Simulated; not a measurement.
# C₄H₅N: trial inputs and their diagnosis

3 inputs were typed for C₄H₅N. Each is run as it stands; the log then has to tell whether the result can be used.

Computed with an electronic-structure code, Gaussian basis. Level: the settings change from run to run.

## (1) The geometry

The geometry comes from an earlier relaxation with PBE0-D4 in a triple-zeta def2 set; it is a stationary point, not always the lowest conformer.

SMILES `C=CN1C=C1`, 10 atoms, charge 0, spin multiplicity 1.

Atoms are counted from 1 here; the program's logs count them from 0.

Bond lengths: C1–C2 1.326 Å, C1–H6 1.082 Å, C1–H7 1.085 Å, C2–N3 1.414 Å, C2–H8 1.087 Å, N3–C4 1.489 Å, N3–C5 1.491 Å, C4–C5 1.272 Å, C4–H9 1.074 Å, C5–H10 1.074 Å. Angles: C2–C1–H6 121.1°, C2–C1–H7 121.5°, H6–C1–H7 117.4°, C1–C2–N3 125.8°, C1–C2–H8 121.3°, N3–C2–H8 112.7°, C2–N3–C4 116.6°, C2–N3–C5 115.7°, C4–N3–C5 50.6°, N3–C4–C5 64.8°, N3–C4–H9 137.8°, C5–C4–H9 157.1°, N3–C5–C4 64.6°, N3–C5–H10 138.7°, C4–C5–H10 156.2°.

## (2) Input 1

in.yaml

```yaml
crystal:
  periodic: [false, false, false]
  atoms:
    - {symbol: C, position_ang: [-1.284472, -0.101687, -0.932419]}
    - {symbol: C, position_ang: [-0.334025, -0.863990, -0.408194]}
    - {symbol: N, position_ang: [0.961304, -0.434826, -0.039235]}
    - {symbol: C, position_ang: [1.111943, 0.130331, 1.329885]}
    - {symbol: C, position_ang: [1.072142, 0.988386, 0.391251]}
    - {symbol: H, position_ang: [-2.219425, -0.528639, -1.270815]}
    - {symbol: H, position_ang: [-1.152758, 0.969153, -1.049611]}
    - {symbol: H, position_ang: [-0.468099, -1.936998, -0.295845]}
    - {symbol: H, position_ang: [1.240607, -0.234664, 2.332172]}
    - {symbol: H, position_ang: [1.155882, 1.961833, -0.054388]}
basis:
  gaussian: {orbitals: LANL2DZ, fitting: {mean_field: cc-pVTZ-jkfit}}
total_charge: -1
magnetization: {spin_polarized: true, initial_magnetization: 1}
hamiltonian: {xc: {name: BLYP}, pseudopotentials: {relativity: scalar}}
output: {forces: true}
```

Launch:

```console
$ dft run in.yaml --threads 2 --pin off --events-out ev --progress --plain --max-ram 4352MiB
```

The program printed:

```text
Error: <dir> can't be read: No such file or directory (os error 2)
```

Run time: 0.05 s. Hardware: 2 threads of Arm Neoverse V1, shared host.

**Diagnosis.** The run ended at the input check. It says: «<dir> can't be read: No such file or directory (os error 2)» The basis set isn't in the library under that name. Fix: name a listed orbital basis. The input also asks for charge -1 and multiplicity 2, not those of the species named; set them back first.

## (3) Input 2

in.yaml

```yaml
crystal:
  periodic: [false, false, false]
  atoms:
    - {symbol: C, position_ang: [-1.373487, -0.048173, -1.235514]}
    - {symbol: C, position_ang: [-0.567757, -1.336510, -0.169699]}
    - {symbol: N, position_ang: [1.343091, -0.746432, -0.059415]}
    - {symbol: C, position_ang: [1.257867, 0.264541, 1.061087]}
    - {symbol: C, position_ang: [0.905846, 1.011725, 0.409279]}
    - {symbol: H, position_ang: [-2.165636, -0.620187, -1.305087]}
    - {symbol: H, position_ang: [-1.575420, 0.840898, -1.132219]}
    - {symbol: H, position_ang: [-0.669313, -2.009998, -0.496979]}
    - {symbol: H, position_ang: [1.289142, -0.356083, 2.620921]}
    - {symbol: H, position_ang: [1.181542, 2.243360, -0.247250]}
basis:
  gaussian: {orbitals: x2c-TZVPPall, fitting: {mean_field: cc-pVTZ-jkfit}}
hamiltonian: {xc: {name: revPBE0}, dispersion: d3bj}
relax: {f_tol: 0.0001, max_steps: 2}
output: {forces: true}
```

Launched as before.

The program printed:

```text
Functional definition: revPBE0
  name "revPBE0"
  cite "Zhang & Yang, Phys. Rev. Lett. 80, 890 (1998) doi:10.1103/PhysRevLett.80.890"
  cite "Adamo & Barone, J. Chem. Phys. 110, 6158 (1999) doi:10.1063/1.478522"
  cite "Perdew, Burke & Ernzerhof, Phys. Rev. Lett. 77, 3865 (1996) doi:10.1103/PhysRevLett.77.3865"
  parameter a = 0.25
  parameter kappa = 1.245
  parameter beta = 0.06672455060314922
  exchange = (1 - a)*pbe_x(kappa = kappa, mu = beta*pi^2/3) + a*exact_x
  correlation = pbe_c(beta = beta)
545 factors; integrals over basis functions are off by at most 7.6e-1 eV
mean field evaluation 1: about -5686.9089 eV, gradient 6.6e1 eV
mean field evaluation 2: about -5675.0094 eV, gradient 9.0e1 eV
mean field evaluation 4: about -5696.2907 eV, gradient 2.3e1 eV
mean field evaluation 8: about -5697.8273 eV, gradient 2.3e-1 eV
mean field evaluation 16: about -5697.8303 eV, gradient 2.7e-4 eV
mean field -5697.83034185 eV, -209.3914029350 hartree, gradient 1.9e-5 eV, S^2 0.000000; 0 other end points of the search recorded, 0 dependent functions left out
the calculation of the forces begins
reference -5697.83037887 eV, -209.3914042952 hartree; 18, 18 occupied and 207, 207 virtual orbitals, 545 factors
relax step   1: F+E_penalty+E_count = -5698.28917010 eV  Δ(F+E_penalty+E_count) = +0.000e0 eV  max|allowed force component| = 3.688e1 eV/Å  Δτ_max = 0.0000 Å  (32 SCF iters, accepted)
these checks for a lower state are left out or cut short: starts, cluster_reference, orbital_swaps, neighbouring_geometries, increment
545 factors; integrals over basis functions are off by at most 7.5e-1 eV
mean field -5710.09712626 eV, -209.8421989471 hartree, gradient 2.5e-5 eV, S^2 0.000000; 0 other end points of the search recorded, 0 dependent functions left out
the calculation of the forces begins
reference -5710.09716421 eV, -209.8422003418 hartree; 18, 18 occupied and 207, 207 virtual orbitals, 545 factors
relax step   2: F+E_penalty+E_count = -5710.53355938 eV  Δ(F+E_penalty+E_count) = -1.224e1 eV  max|allowed force component| = 7.973e0 eV/Å  Δτ_max = 0.1946 Å  (37 SCF iters, accepted)
Error: geometry relaxation did not converge after 2 steps: max|allowed force component| = 7.97e0 eV/Å (threshold 1.0e-4). Raise `relax.max_steps` over both its present limit and 2, loosen `relax.f_tol`, or start from a geometry closer to equilibrium. Where this run's directory can be resumed (`checkpoint.write`), a resume goes on for up to `relax.max_steps` more
```

Wall time 8 s (2 threads of Arm Neoverse V1, shared host); peak memory 0.33 GiB.

**Diagnosis.** It stopped unconverged. The relaxation is allowed too few steps for its threshold. The start was also shaken off the relaxed geometry, so there is far to go. Its coordinates are also moved off the relaxed structure. Fix: raise relax.max_steps.

## (4) Input 3

in.yaml

```yaml
crystal:
  periodic: [false, false, false]
  atoms:
    - {symbol: C, position_ang: [-2.825838, -0.223711, -2.051321]}
    - {symbol: C, position_ang: [-0.734855, -1.900777, -0.898026]}
    - {symbol: N, position_ang: [2.114869, -0.956618, -0.086317]}
    - {symbol: C, position_ang: [2.446275, 0.286729, 2.925747]}
    - {symbol: C, position_ang: [2.358713, 2.174449, 0.860753]}
    - {symbol: H, position_ang: [-4.882735, -1.163007, -2.795794]}
    - {symbol: H, position_ang: [-2.536068, 2.132136, -2.309145]}
    - {symbol: H, position_ang: [-1.029819, -4.261396, -0.650860]}
    - {symbol: H, position_ang: [2.729335, -0.516260, 5.130779]}
    - {symbol: H, position_ang: [2.542941, 4.316033, -0.119654]}
basis:
  gaussian: {orbitals: pcseg-2}
hamiltonian: {xc: {name: r2SCAN}}
```

Same command.

The program printed, shortened:

```text
Functional definition: r2SCAN
  name "r2SCAN"
  cite "Furness, Kaplan, Ning, Perdew & Sun, J. Phys. Chem. Lett. 11, 8208 (2020) doi:10.1021/acs.jpclett.0c02405"
  cite "Furness, Kaplan, Ning, Perdew & Sun, J. Phys. Chem. Lett. 11, 9248 (2020) doi:10.1021/acs.jpclett.0c03077"
  parent r2scan
[...]
1052 factors; their error is unknown
[...]
mean field -5665.37810072 eV, -208.1988050704 hartree, gradient 9.9e-6 eV, S^2 0.000000; 10 other end points of the search recorded, 0 dependent functions left out
reference -5665.37812942 eV, -208.1988061250 hartree; 18, 18 occupied and 202, 202 virtual orbitals, 1052 factors
Total energy: -5665.37812942 eV, -208.1988061250 hartree
```

Wall time 34 s (2 threads of Arm Neoverse V1, shared host); peak memory 0.36 GiB.

**Diagnosis.** The run converged, but a converged run isn't a right one. The geometry is stretched to more than twice its size. The shortest distance is 2.36 Å (C5–H10), against 1.07 Å in the relaxed molecule. Its energy is no property of the relaxed molecule. Fix: use the relaxed coordinates.

## (5) Summary

| input | level | ended | cause | time |
| --- | --- | --- | --- | --- |
| 1 | BLYP/LANL2DZ | refused | the basis set isn't in the library under that name | 0.05 s |
| 2 | revPBE0/x2c-TZVPPall | not converged | the relaxation is allowed too few steps for its threshold | 8 s |
| 3 | r2SCAN/pcseg-2 | converged | the geometry is stretched to more than twice its size | 34 s |

**Reading.** 1 refused, 1 not converged, 1 converged. A refusal costs next to no computing time. The dangerous case is the input that converges on a wrong geometry, charge, spin, basis or grid: often only a look at the input shows it.
